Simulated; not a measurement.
**SiPH (singlet): trial inputs and their diagnosis at a displaced geometry (v2)**

4 inputs are run for SiPH (singlet) as typed; the log has to tell whether the result can be used and what must change.

Computed with an electronic-structure code, Gaussian basis. Level: the settings change from run to run.

7 further runs of the same task are left out: 2 that didn't finish, 5 set aside as unsound or not needed. Runs told in other sessions of the task aren't counted.

### Step 1. The geometry

The geometry is a PBE0/def2-TZVP stationary point (not a proven minimum) with its atoms shifted at random (size 0.100 Å).

3 atoms, charge 0, spin multiplicity 1.

Atoms are counted from 1 here; the program's logs count them from 0.

Bond lengths: Si1–P2 1.940 Å, Si1–H3 1.489 Å. Angles: P2–Si1–H3 171.7°.

### Step 2. Attempt 1

in.yaml

```yaml
crystal:
  periodic: [false, false, false]
  atoms:
    - {symbol: Si, position_ang: [0.084376, 0.005225, 0.148798]}
    - {symbol: P, position_ang: [-0.080498, 0.013599, -1.784009]}
    - {symbol: H, position_ang: [-0.003878, -0.018825, 1.635211]}
basis:
  gaussian: {orbitals: aug-cc-pVDZ}
magnetization: {spin_polarized: false, initial_magnetization: 1}
hamiltonian: {xc: {name: PBE}}
correlation: {method: ccsd, electrons: outside_noble_gas}
```

Run with:

```sh
> dft run in.yaml --threads 1 --pin off --events-out ev --progress --plain --max-ram 2393MiB
```

The log of the run:

```text
Error: a molecule whose nuclei and cores have a total charge of 30 cannot have a net charge of 0 together with 1 unpaired electrons
```

Run time: 0.03 s. Hardware: 1 thread of Arm Neoverse V1, shared host.

Diagnosis: The run was refused. The number of unpaired electrons doesn't fit the electron count. To mend it, make charge and initial_magnetization agree.

### Step 3. Attempt 2

in.yaml

```yaml
crystal:
  periodic: [false, false, false]
  atoms:
    - {symbol: Si, position_ang: [0.084376, 0.005225, 0.148798]}
    - {symbol: P, position_ang: [-0.080498, 0.013599, -1.784009]}
    - {symbol: H, position_ang: [-0.003878, -0.018825, 1.635211]}
basis:
  gaussian: {orbitals: def2-SVP}
hamiltonian: {xc: pbe}
correlation: {active_space: {window: {electrons: 2, orbitals: 2}}}
accuracy: high
```

Launched as before.

The log of the run:

```text
Error: invalid value for `correlation.active_space`: it starts from restricted Hartree–Fock orbitals; set hamiltonian.xc: hf without magnetization.spin_polarized
```

Wall time 0.03 s (1 thread of Arm Neoverse V1, shared host).

What is wrong: The run was refused. An active space is asked on a functional's orbitals. To mend it, start from Hartree-Fock.

### Step 4. Attempt 3

in.yaml

```yaml
crystal:
  periodic: [false, false, false]
  atoms:
    - {symbol: Si, position_ang: [0.084376, 0.005225, 0.148798]}
    - {symbol: P, position_ang: [-0.080498, 0.013599, -1.784009]}
    - {symbol: H, position_ang: [-0.003878, -0.018825, 1.635211]}
basis:
  gaussian: {orbitals: STO-3G}
correlation: {method: fic_mrcisd_q, electrons: valence, active_space: {window: {electrons: 2, orbitals: 2}, places: [1, 2]}}
scf: {lower_state_search: off}
```

Same command.

The log of the run:

```text
Error: invalid value for `correlation.active_space`: name one of window, places and ras
```

Run time: 0.03 s. Hardware: 1 thread of Arm Neoverse V1, shared host.

**Diagnosis.** The run was refused. The active space is defined twice. To mend it, keep one definition.

### Step 5. Attempt 4

in.yaml

```yaml
crystal:
  periodic: [false, false, false]
  atoms:
    - {symbol: Si, position_ang: [0.084376, 0.005225, 0.148798]}
    - {symbol: P, position_ang: [-0.080498, 0.013599, -1.784009]}
    - {symbol: H, position_ang: [-0.003878, -0.018825, 1.635211]}
basis:
  gaussian: {orbitals: 6-31G}
correlation: {method: fic_mrcisd_q, electrons: outside_noble_gas, active_space: {window: {electrons: 2, orbitals: 2}, states: [{multiplicity: 1, irrep: Sigma, weights: [1]}]}}
accuracy: high
```

The command is unchanged.

The log of the run:

```text
Functional definition: HF
  name "HF"
  cite "Fock, Z. Phys. 61, 126 (1930) doi:10.1007/BF01340294"
  parent pbe
  exchange = exact_x
  correlation = 0
the irreps are read with x along [0.001, -0.011, 1.000], y along [0.997, 0.082, -0.000] and z along [-0.082, 0.997, 0.011] of the geometry given
561 factors; integrals over basis functions are off by at most 3.6e-9 eV
mean field evaluation 1: about -17143.8771 eV, gradient 1.7e1 eV
mean field evaluation 2: about -17143.8821 eV, gradient 1.7e1 eV
mean field evaluation 4: about -17145.1997 eV, gradient 1.3e0 eV
mean field evaluation 8: about -17145.2201 eV, gradient 3.3e-2 eV
mean field -17145.22013754 eV, -630.0752186068 hartree, gradient 2.2e-8 eV, S^2 0.000000; 0 other end points of the search recorded, 0 dependent functions left out; unrestricted orbitals would lower it
reference -17145.22013754 eV, -630.0752186068 hartree; 15, 15 occupied and 13, 13 virtual orbitals, 561 factors
Error: the irrep Sigma is not accepted for these orbitals, which take A', A'', or 1 to 2
```

Run time: 0.36 s. Hardware: 1 thread of Arm Neoverse V1, shared host.

What is wrong: The run stopped with an error. The symmetry label isn't among those of the (sub)group in which the program labels its orbitals. Fix: name an irrep that the log lists.

### Step 6. How the runs ended

| attempt | level | ended | cause | time |
| --- | --- | --- | --- | --- |
| 1 | CCSD/aug-cc-pVDZ | refused | the number of unpaired electrons doesn't fit the electron count | 0.03 s |
| 2 | CASSCF(2,2)/def2-SVP | refused | an active space is asked on a functional's orbitals | 0.03 s |
| 3 | MRCISD+Q(2,2)/STO-3G | refused | the active space is defined twice | 0.03 s |
| 4 | MRCISD+Q(2,2)/6-31G | stopped by an error | the symmetry label isn't among those of the (sub)group in which the program labels its orbitals | 0.36 s |

3 refused, 1 stopped by an error.
